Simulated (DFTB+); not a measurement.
DFTB+ input (SCC-DFTB): The folder sk holds the Slater-Koster set scc that CP2K ships.

```
Geometry = xyzFormat {
5

C     -0.10672706     1.17701571     0.00465963
S     -0.07971376    -0.57493956    -0.00524580
H      1.23704338    -1.08526133     0.02135005
H      0.31907715     1.60569335     0.91824252
H      0.35966191     1.61650670    -0.88361760
}
Driver = GeometryOptimization {
  Optimizer = Rational {}
  MaxSteps = 500
  OutputPrefix = "geo_end"
  Convergence { GradElem = 1e-5 }
}
Hamiltonian = DFTB {
  SCC = Yes
  SCCTolerance = 1e-8
  MaxSCCIterations = 300
  Charge = -1
  SlaterKosterFiles = Type2FileNames {
    Prefix = "sk/"
    Separator = ""
    Suffix = ".spl"
    LowerCaseTypeName = Yes
  }
  MaxAngularMomentum {
    C = "p"
    H = "s"
    S = "d"
  }
  Filling = Fermi { Temperature [K] = 0 }
}
ParserOptions { ParserVersion = 14 }
```

Output:

```
|===============================================================================
|
|  DFTB+ development version
|
|  Copyright (C) 2006 - 2025  DFTB+ developers group
|
|===============================================================================
|
|  When publishing results obtained with DFTB+, please cite the following
|  reference:
|
|    Recent Developments in DFTB+, a Software Package for Efficient Atomistic
|    Quantum Mechanical Simulations, J. Phys. Chem. A 129, 5373−5390 (2025).
|    [https://doi.org/10.1021/acs.jpca.5c01146]
|
|  You should also cite additional publications crediting the parametrization
|  data you use. Please consult the documentation of the SK-files for the
|  references.
|
|===============================================================================

Reading input file 'dftb_in.hsd'
Parser version: 14

--------------------------------------------------------------------------------
Reading SK-files:
./sk/cc.spl
./sk/cs.spl
./sk/ch.spl
./sk/ss.spl
./sk/sh.spl
./sk/hh.spl
Done.

Processed input in HSD format written to 'dftb_pin.hsd'

Starting initialization...
--------------------------------------------------------------------------------
WARNING!
-> Dipole printed for a charged system : origin dependent quantity
Mode:                        Geometry optimisation relaxation
Self consistent charges:     Yes
SCC-tolerance:                 0.100000E-07
Max. scc iterations:                    300
Shell resolved Hubbard:      No
Spin polarisation:           No
Nr. of up electrons:             7.000000
Nr. of down electrons:           7.000000
Periodic boundaries:         No
Electronic solver:           Relatively robust
Mixer:                       Broyden mixer
Mixing parameter:                  0.200000
Nr. of chrg. vec. in memory:            300
Max. SCC-cycles:                        300
Max. nr. of geometry steps:             500
Electronic temperature:              0.100000E-07 H      0.272114E-06 eV
Initial charges:             Set automatically (system chrg:  -0.100E+01)
Included shells:             C:  s, p
                             S:  s, p, d
                             H:  s
[...]
    5   -0.52407397E+01   -0.88817842E-14    0.34692249E-11

Total Energy:                       -5.2155084225 H         -141.9212 eV
Extrapolated to 0K:                 -5.2155084225 H         -141.9212 eV
Total Mermin free energy:           -5.2155084225 H         -141.9212 eV
Force related energy:               -5.2155084225 H         -141.9212 eV

>> Charges saved for restart in charges.bin

total energy  -5.2155084E+00 H       energy change -4.9762150E-10 H
gradient norm  1.9703823E-05 H/a0    max. gradient  9.0020139E-06 H/a0
step length    2.1603623E-05 a0      max. step      1.0404253E-05 a0

Geometry converged

 Fermi distribution function

Geometry optimization step: 24

********************************************************************************
 iSCC Total electronic   Diff electronic      SCC error
    5   -0.52407397E+01   -0.88817842E-14    0.34692249E-11
********************************************************************************

 Total charge:    -1.00000000

 Atomic gross charges (e)
 Atom           Charge
    1      -0.49034768
    2      -0.44877877
    3      -0.02212151
    4      -0.01937584
    5      -0.01937620

Nr. of electrons (up):     14.00000000
Atom populations (up)
 Atom       Population
    1       4.49034768
    2       6.44877877
    3       1.02212151
    4       1.01937584
    5       1.01937620

l-shell populations (up)
 Atom Sh.   l       Population
    1   1   0       1.38019764
    1   2   1       3.11015004
    2   1   0       1.79205204
    2   2   1       4.40937764
    2   3   2       0.24734909
    3   1   0       1.02212151
    4   1   0       1.01937584
    5   1   0       1.01937620

Orbital populations (up)
 Atom Sh.   l   m       Population  Label
    1   1   0   0       1.38019764  s
    1   2   1  -1       0.81062367  p_y
    1   2   1   0       0.87622299  p_z
    1   2   1   1       1.42330338  p_x
    2   1   0   0       1.79205204  s
    2   2   1  -1       1.20386095  p_y
    2   2   1   0       1.98256991  p_z
    2   2   1   1       1.22294678  p_x
    2   3   2  -2       0.21761933  d_xy
    2   3   2  -1       0.03119103  d_yz
    2   3   2   0       0.02094923  d_z2
    2   3   2   1       0.00008219  d_xz
    2   3   2   2      -0.02249268  d_x2-y2
    3   1   0   0       1.02212151  s
    4   1   0   0       1.01937584  s
    5   1   0   0       1.01937620  s

Fermi level:                         0.1821602361 H            4.9568 eV
Band energy:                        -1.0049896788 H          -27.3472 eV
TS:                                  0.0000000000 H            0.0000 eV
Band free energy (E-TS):            -1.0049896788 H          -27.3472 eV
Extrapolated E(0K):                 -1.0049896788 H          -27.3472 eV
Input / Output electrons (q):     14.0000000000     14.0000000000

Energy H0:                          -5.4032650920 H         -147.0303 eV
Energy SCC:                          0.1625253962 H            4.4225 eV
Total Electronic energy:            -5.2407396958 H         -142.6078 eV
Repulsive energy:                    0.0252312732 H            0.6866 eV
Total energy:                       -5.2155084225 H         -141.9212 eV
Extrapolated to 0:                  -5.2155084225 H         -141.9212 eV
Total Mermin free energy:           -5.2155084225 H         -141.9212 eV
Force related energy:               -5.2155084225 H         -141.9212 eV

Non-constrained calculation

SCC converged

Full geometry written in geo_end.{xyz|gen}

Warning: dipole moment is not defined absolutely!
Dipole moment:    0.14655305   -0.66339220   -0.00069326 au
Dipole moment:    0.37250074   -1.68617491   -0.00176210 Debye

Geometry converged
```

The dipole moment of an ion depends on the origin.
